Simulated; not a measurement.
**BH₃F (doublet): one geometry, many settings at distance B1–H4 along a hydrogen transfer = 1.379 Å**

Aim: run BH₃F (doublet) at one geometry under a spread of methods and options, and see what each costs and gives.

Method: the settings change from run to run; program: unnamed code, Gaussian basis.

14 further runs of the same task are left out: 9 for a known fault of the program, 4 that didn't finish, 1 set aside as unsound or not needed.

**1. The geometry**

The geometry derives from fragments relaxed apart (PBE0/def2-TZVP) and kept rigid, so it is no stationary point. A hydrogen atom is moved between rigid fragments.

5 atoms, charge 0, spin multiplicity 2.

Atoms are counted from 1 here; the program's logs count them from 0.

Bond lengths: B1–H2 1.193 Å, B1–H3 1.193 Å, B1–H4 1.379 Å, H4–F5 1.039 Å. Angles: H2–B1–H3 120.0°, H2–B1–H4 120.0°, H3–B1–H4 120.0°, B1–H4–F5 180.0°.

**2. CASSCF(5,5)/cc-pVDZ**

The input, in.yaml:

```yaml
crystal:
  periodic: [false, false, false]
  atoms:
    - {symbol: B, position_ang: [-1.404831, 0.000000, 0.000000]}
    - {symbol: H, position_ang: [-2.001565, 1.033571, 0.000000]}
    - {symbol: H, position_ang: [-2.001565, -1.033571, 0.000000]}
    - {symbol: H, position_ang: [-0.025831, 0.000000, 0.000000]}
    - {symbol: F, position_ang: [1.013169, 0.000000, 0.000000]}
basis:
  gaussian: {orbitals: cc-pVDZ}
magnetization: {spin_polarized: false, initial_magnetization: 1}
correlation: {active_space: {window: {electrons: 5, orbitals: 5}, states: [{multiplicity: 2, weights: [1, 0.5, 0.5]}], root: 0}}
output: {forces: true}
```

On the command line:

```
$ dft run in.yaml --threads 1 --pin off --events-out ev --progress --plain --max-ram 2393MiB
```

The program printed (excerpt; [...] marks lines left out):

```text
Functional definition: HF
  name "HF"
  cite "Fock, Z. Phys. 61, 126 (1930) doi:10.1007/BF01340294"
  parent pbe
[...]
745 factors; integrals over basis functions are off by at most 2.0e-7 eV
[...]
mean field -3421.42848617 eV, -125.7351777392 hartree, gradient 1.7e-6 eV, S^2 0.750000; 0 other end points of the search recorded, 0 dependent functions left out
reference -3421.42848617 eV, -125.7351777392 hartree; 9, 8 occupied and 34, 35 virtual orbitals, 745 factors
state -3422.03451701 eV, -125.7574489617 hartree
state -3419.52253169 eV, -125.6651352041 hartree
state -3417.48228190 eV, -125.5901574070 hartree
[...]
Total energy: -3422.03451701 eV, -125.7574489617 hartree
Atom 0 at    -1.404831     0.000000     0.000000 Å, force    -3.050947    -0.000000     0.000000 eV/Å
Atom 1 at    -2.001565     1.033571     0.000000 Å, force     0.365549     0.192246    -0.000000 eV/Å
Atom 2 at    -2.001565    -1.033571     0.000000 Å, force     0.365549    -0.192246    -0.000000 eV/Å
Atom 3 at    -0.025831     0.000000     0.000000 Å, force     2.065423     0.000000     0.000000 eV/Å
Atom 4 at     1.013169     0.000000     0.000000 Å, force     0.254425    -0.000000    -0.000000 eV/Å
Dipole moment:    -0.495732    -0.000000     0.000000 e Å
```

It took 3.5 s on 1 thread of Arm Neoverse V2, shared host.

From the report: 100 determinants; active occupations (of the averaged states) 1.97, 1.75, 1.01, 0.25, 0.03.

**3. CCSD on UHF/cc-pVDZ**

Changes to in.yaml since step 2:

```diff
@@ -10,4 +10,4 @@
   gaussian: {orbitals: cc-pVDZ}
-magnetization: {spin_polarized: false, initial_magnetization: 1}
-correlation: {active_space: {window: {electrons: 5, orbitals: 5}, states: [{multiplicity: 2, weights: [1, 0.5, 0.5]}], root: 0}}
+magnetization: {spin_polarized: true, initial_magnetization: 1}
+correlation: {method: ccsd, electrons: all}
 output: {forces: true}
```

The command is unchanged.

The program printed (excerpt; [...] marks lines left out):

```text
Functional definition: HF
  name "HF"
  cite "Fock, Z. Phys. 61, 126 (1930) doi:10.1007/BF01340294"
  parent pbe
[...]
387 factors; integrals over basis functions are off by at most 1.7e-3 eV
[...]
mean field -3421.60448693 eV, -125.7416456478 hartree, gradient 2.8e-6 eV, S^2 0.766271; 1 other end points of the search recorded, 0 dependent functions left out
determinant -3421.60448693 eV, -125.7416456478 hartree, with singles and doubles -3429.99261521 eV, -126.0499036764 hartree
determinant -3418.78555393 eV, -125.6380517709 hartree, with singles and doubles -3427.58963148 eV, -125.9615956532 hartree
reference -3421.60448693 eV, -125.7416456478 hartree; 9, 8 occupied and 34, 35 virtual orbitals, 387 factors
second order -7.70258406 eV of doubles, -0.00000000 eV of singles
cycle   1  -8.38839158 eV  change   -2.6e-4 eV  update   7.2e-4
[...]
cycle   8  -8.38845022 eV  change    3.8e-6 eV  update   1.3e-6
[...]
Total energy: -3429.99293715 eV, -126.0499155077 hartree
Atom 0 at    -1.404831     0.000000     0.000000 Å, force    -2.471244    -0.000000     0.000000 eV/Å
Atom 1 at    -2.001565     1.033571     0.000000 Å, force     0.261457     0.442684     0.000000 eV/Å
Atom 2 at    -2.001565    -1.033571     0.000000 Å, force     0.261457    -0.442684     0.000000 eV/Å
Atom 3 at    -0.025831     0.000000     0.000000 Å, force     2.105999     0.000000    -0.000000 eV/Å
Atom 4 at     1.013169     0.000000     0.000000 Å, force    -0.157670    -0.000000     0.000000 eV/Å
Dipole moment:    -0.520288    -0.000000    -0.000000 e Å
```

Run time: 3.5 s. Hardware: 1 thread of Arm Neoverse V2, shared host.

From the report: ⟨S²⟩ of the determinant 0.766 (pure doublet: 0.75); correlation -8.3885 eV; T1 0.012; largest double amplitude 0.04.

**4. CISD/STO-3G**

Changes to in.yaml since step 3:

```diff
@@ -9,5 +9,5 @@
 basis:
-  gaussian: {orbitals: cc-pVDZ}
-magnetization: {spin_polarized: true, initial_magnetization: 1}
-correlation: {method: ccsd, electrons: all}
-output: {forces: true}
+  gaussian: {orbitals: STO-3G, point_charges: [{charge: -0.50, position_ang: [4.134, 0.859, 0.609]}]}
+magnetization: {spin_polarized: false, initial_magnetization: 1}
+correlation: {active_space: {ras: {orbitals: [8, 1, 4], electrons: 17, max_holes: 2, max_particles: 2}, fixed_orbitals: true}}
+accuracy: high
```

Launched as before.

The program printed:

```text
Functional definition: HF
  name "HF"
  cite "Fock, Z. Phys. 61, 126 (1930) doi:10.1007/BF01340294"
  parent pbe
  exchange = exact_x
  correlation = 0
202 factors; integrals over basis functions are off by at most 4.3e-8 eV
mean field evaluation 1: about -3370.0068 eV, gradient 1.9e1 eV
mean field evaluation 2: about -3370.0496 eV, gradient 1.9e1 eV
mean field evaluation 4: about -3373.1171 eV, gradient 1.7e0 eV
mean field evaluation 8: about -3373.1742 eV, gradient 1.4e-1 eV
mean field evaluation 16: about -3373.1748 eV, gradient 7.8e-9 eV
mean field evaluation 32: about -3373.1694 eV, gradient 3.7e-1 eV
mean field -3373.17483205 eV, -123.9618886579 hartree, gradient 7.8e-9 eV, S^2 0.750000; 4 other end points of the search recorded, 0 dependent functions left out
reference -3373.17483205 eV, -123.9618886579 hartree; 9, 8 occupied and 4, 5 virtual orbitals, 202 factors
state -3375.23615575 eV, -124.0376409068 hartree
Total energy: -3375.23615575 eV, -124.0376409068 hartree
```

It took 0.18 s on 1 thread of Arm Neoverse V2, shared host.

From the report: 2,845 determinants.

**5. CISD/cc-pVDZ**

The input, in.yaml:

```yaml
crystal:
  periodic: [false, false, false]
  atoms:
    - {symbol: B, position_ang: [-1.404831, 0.000000, 0.000000]}
    - {symbol: H, position_ang: [-2.001565, 1.033571, 0.000000]}
    - {symbol: H, position_ang: [-2.001565, -1.033571, 0.000000]}
    - {symbol: H, position_ang: [-0.025831, 0.000000, 0.000000]}
    - {symbol: F, position_ang: [1.013169, 0.000000, 0.000000]}
basis:
  gaussian: {orbitals: cc-pVDZ, fitting: {mean_field: def2-universal-jkfit}}
magnetization: {spin_polarized: false, initial_magnetization: 1}
hamiltonian: {pseudopotentials: {relativity: scalar}}
correlation: {active_space: {ras: {orbitals: [6, 1, 34], electrons: 13, max_holes: 2, max_particles: 2}, fixed_orbitals: true}}
accuracy: high
scf: {lower_state_search: full}
output: {forces: true}
```

Launched as before.

The program printed (excerpt; [...] marks lines left out):

```text
Functional definition: HF
  name "HF"
  cite "Fock, Z. Phys. 61, 126 (1930) doi:10.1007/BF01340294"
  parent pbe
[...]
206 factors; integrals over basis functions are off by at most 2.6e-1 eV
[...]
mean field -3423.80224913 eV, -125.8224119192 hartree, gradient 2.4e-8 eV, S^2 0.750000; 6 other end points of the search recorded, 0 dependent functions left out
reference -3423.80224913 eV, -125.8224119192 hartree; 9, 8 occupied and 34, 35 virtual orbitals, 206 factors
state -3431.68850213 eV, -126.1122263714 hartree
[...]
Total energy: -3431.68850213 eV, -126.1122263714 hartree
Relativity: scalar
Atom 0 at    -1.404831     0.000000     0.000000 Å, force    -2.630360     0.000000    -0.000000 eV/Å
Atom 1 at    -2.001565     1.033571     0.000000 Å, force     0.321142     0.356130    -0.000000 eV/Å
Atom 2 at    -2.001565    -1.033571     0.000000 Å, force     0.321142    -0.356130     0.000000 eV/Å
Atom 3 at    -0.025831     0.000000     0.000000 Å, force     2.364240     0.000000    -0.000000 eV/Å
Atom 4 at     1.013169     0.000000     0.000000 Å, force    -0.376163    -0.000000     0.000000 eV/Å
Dipole moment:    -0.537413     0.000000     0.000000 e Å
```

It took 3.6 s on 1 thread of Arm Neoverse V2, shared host.

From the report: 29,323 determinants.

**6. NEVPT2(11,7)/cc-pVDZ**

The input, in.yaml:

```yaml
crystal:
  periodic: [false, false, false]
  atoms:
    - {symbol: B, position_ang: [-1.404831, 0.000000, 0.000000]}
    - {symbol: H, position_ang: [-2.001565, 1.033571, 0.000000]}
    - {symbol: H, position_ang: [-2.001565, -1.033571, 0.000000]}
    - {symbol: H, position_ang: [-0.025831, 0.000000, 0.000000]}
    - {symbol: F, position_ang: [1.013169, 0.000000, 0.000000]}
basis:
  gaussian: {orbitals: cc-pVDZ}
magnetization: {spin_polarized: false, initial_magnetization: 1}
correlation: {method: sc_nevpt2, electrons: outside_noble_gas, active_space: {window: {electrons: 11, orbitals: 7}}}
scf: {lower_state_search: off}
output: {forces: true}
```

Launched as before.

The program printed (excerpt; [...] marks lines left out):

```text
Functional definition: HF
  name "HF"
  cite "Fock, Z. Phys. 61, 126 (1930) doi:10.1007/BF01340294"
  parent pbe
[...]
387 factors; integrals over basis functions are off by at most 1.7e-3 eV
[...]
mean field -3421.42846422 eV, -125.7351769324 hartree, gradient 9.7e-6 eV, S^2 0.750000; 0 other end points of the search recorded, 0 dependent functions left out
reference -3421.42846422 eV, -125.7351769324 hartree; 9, 8 occupied and 34, 35 virtual orbitals, 387 factors
state -3422.19530351 eV, -125.7633577566 hartree
state -3422.19530351 eV, -125.7633577566 hartree; corrected -3428.72624642 eV, -126.0033654816 hartree
[...]
Total energy: -3428.72624642 eV, -126.0033654816 hartree
Atom 0 at    -1.404831     0.000000     0.000000 Å, force    -2.782483     0.000000    -0.000000 eV/Å
Atom 1 at    -2.001565     1.033571     0.000000 Å, force     0.320047     0.359098     0.000000 eV/Å
Atom 2 at    -2.001565    -1.033571     0.000000 Å, force     0.320047    -0.359098     0.000000 eV/Å
Atom 3 at    -0.025831     0.000000     0.000000 Å, force     2.213116    -0.000000    -0.000000 eV/Å
Atom 4 at     1.013169     0.000000     0.000000 Å, force    -0.070728     0.000000     0.000000 eV/Å
Dipole moment:    -0.523807    -0.000000     0.000000 e Å
Checks for a lower state left out: stability, starts, cluster_reference, orbital_swaps, neighbouring_geometries, increment
```

Wall time 0.78 s (1 thread of Arm Neoverse V2, shared host).

From the report: 60 determinants; active occupations 2.00, 2.00, 2.00, 2.00, 1.98, 1.00, 0.02.

**7. CCSDT(Q) on ROHF/STO-3G**

Changes to in.yaml since step 6:

```diff
@@ -9,6 +9,5 @@
 basis:
-  gaussian: {orbitals: cc-pVDZ}
+  gaussian: {orbitals: STO-3G}
 magnetization: {spin_polarized: false, initial_magnetization: 1}
-correlation: {method: sc_nevpt2, electrons: outside_noble_gas, active_space: {window: {electrons: 11, orbitals: 7}}}
-scf: {lower_state_search: off}
-output: {forces: true}
+correlation: {method: ccsdt_q, electrons: all, diis_vectors: 4}
+accuracy: high
```

Launched as before.

The program printed (excerpt; [...] marks lines left out):

```text
Functional definition: HF
  name "HF"
  cite "Fock, Z. Phys. 61, 126 (1930) doi:10.1007/BF01340294"
  parent pbe
[...]
202 factors; integrals over basis functions are off by at most 4.3e-8 eV
[...]
mean field -3373.25057684 eV, -123.9646722275 hartree, gradient 7.1e-8 eV, S^2 0.750000; 7 other end points of the search recorded, 0 dependent functions left out
[...]
determinant -3373.25057684 eV, -123.9646722275 hartree, with singles and doubles -3375.35335453 eV, -124.0419478822 hartree
determinant -3371.43068525 eV, -123.8977924451 hartree, with singles and doubles -3372.99477952 eV, -123.9552718493 hartree
determinant -3371.41169510 eV, -123.8970945700 hartree, with singles and doubles -3372.97456072 eV, -123.9545288222 hartree
determinant -3370.65148466 eV, -123.8691573517 hartree, with singles and doubles -3373.19887461 eV, -123.9627722056 hartree
reference -3373.25057684 eV, -123.9646722275 hartree; 9, 8 occupied and 4, 5 virtual orbitals, 202 factors
second order -1.29960113 eV of doubles, -0.17613390 eV of singles
cycle   1  -1.88340657 eV  change   -4.0e-1 eV  update   5.1e-2
[...]
cycle  36  -2.12445749 eV  change  -8.0e-10 eV  update   1.2e-9
perturbative correction -0.00033661 eV, -0.0000123701 hartree
Total energy: -3375.37537094 eV, -124.0427569704 hartree
```

It took 4.6 s on 1 thread of Arm Neoverse V2, shared host; peak memory 0.26 GiB.

From the report: correlation -2.1248 eV; T1 0.015; largest double amplitude 0.10.

**8. BCCD/6-31G***

Changes to in.yaml since step 7:

```diff
@@ -9,5 +9,6 @@
 basis:
-  gaussian: {orbitals: STO-3G}
+  gaussian: {orbitals: "6-31G*", fitting: {mean_field: def2-universal-jkfit}}
 magnetization: {spin_polarized: false, initial_magnetization: 1}
-correlation: {method: ccsdt_q, electrons: all, diis_vectors: 4}
-accuracy: high
+hamiltonian: {xc: {name: B3LYP}}
+correlation: {method: bccd, electrons: outside_noble_gas}
+output: {forces: true}
```

Launched as before.

The program printed (excerpt; [...] marks lines left out):

```text
Functional definition: B3LYP
  name "B3LYP"
  cite "Stephens, Devlin, Chabalowski & Frisch, J. Phys. Chem. 98, 11623 (1994) doi:10.1021/j100096a001"
  cite "Becke, Phys. Rev. A 38, 3098 (1988) doi:10.1103/PhysRevA.38.3098"
  cite "Lee, Yang & Parr, Phys. Rev. B 37, 785 (1988) doi:10.1103/PhysRevB.37.785"
  cite "Vosko, Wilk & Nusair, Can. J. Phys. 58, 1200 (1980) doi:10.1139/p80-159"
[...]
206 factors; integrals over basis functions are off by at most 4.9e-2 eV
[...]
mean field -3438.17501940 eV, -126.3506014843 hartree, gradient 1.8e-6 eV, S^2 0.750000; 0 other end points of the search recorded, 0 dependent functions left out
2 core orbitals not correlated: weight in the atoms' cores, before any rotation towards them, 1.000 or more for the frozen orbitals, at most 0.000 for the correlated occupied ones
reference -3420.63967470 eV, -125.7061894525 hartree; 7, 6 occupied and 27, 28 virtual orbitals, 206 factors
second order -7.00671045 eV of doubles, -0.31631519 eV of singles
cycle   1  -7.37308783 eV  change   -5.2e-2 eV  update   7.2e-2
[...]
cycle  13  -7.63306348 eV  change   -2.7e-7 eV  update   7.4e-7
[...]
Total energy: -3428.27273818 eV, -125.9866993614 hartree
Atom 0 at    -1.404831     0.000000     0.000000 Å, force    -2.726978    -0.000000     0.000000 eV/Å
Atom 1 at    -2.001565     1.033571     0.000000 Å, force     0.397151     0.202875    -0.000000 eV/Å
Atom 2 at    -2.001565    -1.033571     0.000000 Å, force     0.397151    -0.202875    -0.000000 eV/Å
Atom 3 at    -0.025831     0.000000     0.000000 Å, force     1.576499     0.000000    -0.000000 eV/Å
Atom 4 at     1.013169     0.000000     0.000000 Å, force     0.356176    -0.000000     0.000000 eV/Å
Dipole moment:    -0.558658     0.000000    -0.000000 e Å
```

Run time: 2.5 s. Hardware: 1 thread of Arm Neoverse V2, shared host.

From the report: correlation -7.6331 eV; largest double amplitude 0.04.

**9. The runs in one table**

Where basis and cores are those of an earlier UCCSDT(Q)/cc-pVDZ run (-3430.0549 eV), and the state is the same kind, the miss against it is given.

```csv
level,correlated,functions,energy (eV),from UCCSDT(Q) (meV),time
"CASSCF(5,5)/cc-pVDZ (lowest root of an average)",,43,-3422.0345,,3.5 s
CCSD on UHF/cc-pVDZ,all,43,-3429.9929,,3.5 s
CISD/STO-3G (beside a point charge),all,13,-3375.2362,,0.18 s
CISD/cc-pVDZ (relativity set),outside noble gas,43,-3431.6885,,3.6 s
"NEVPT2(11,7)/cc-pVDZ",outside noble gas,43,-3428.7262,1328.6,0.78 s
CCSDT(Q) on ROHF/STO-3G,all,13,-3375.3754,,4.6 s
BCCD/6-31G* (on B3LYP orbitals),outside noble gas,36,-3428.2727,,2.5 s
```

**10. Results**

| quantity | value |
| --- | --- |
| runs | 7 |
| quickest | CISD/STO-3G (beside a point charge), 0.18 s |
| slowest | CCSDT(Q) on ROHF/STO-3G, 4.6 s |

What this shows: Total energies in different bases, with other cores or another treatment of relativity can't be set against each other. CCSDT(Q) on ROHF/STO-3G took 25 times as long as CISD/STO-3G (beside a point charge); the jobs differ in more than the method.
